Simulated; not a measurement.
Tetradymite Bi₂Se₃ was calculated with PBE0 (PAW).

Run with plane-wave cutoff 500 eV, 8×8×8 k mesh, Fermi–Dirac smearing 0.05 eV, scalar-relativistic PAW data made under PBE.

Cell (relaxed with r²SCAN):

```
CELL_PARAMETERS angstrom
     10.13994    -2.08215     0.05787
     10.13994     2.08215     0.05787
      9.69197     0.00000     3.63633
ATOMIC_POSITIONS crystal
  Bi 0.39766 0.39766 0.39766
  Bi 0.60234 0.60234 0.60234
  Se 0.00000 0.00000 0.00000
  Se 0.21781 0.21781 0.21781
  Se 0.78219 0.78219 0.78219
```

Question: Predict the band gap.

Answer: 
- band gap = 1.56 eV (on the SCF k mesh)

Measured, for comparison: band gap 0.3 eV (temperature not stated, not corrected to a static lattice; as tabulated in Park and Ryu (2016), arXiv:1610.06451).

Note: the cell comes from a level without a dispersion term, which matters for the spacing of layers, chains or molecules; cell and atoms aren't relaxed at this level (largest force component 0.15 eV/Å, pressure -0.6 GPa).

Spin–orbit coupling is not included; with these elements it can move the gap by several tenths of an eV or more.

Static lattice: no zero-point or thermal effects.

The program is a quantum-chemistry and plane-wave code.
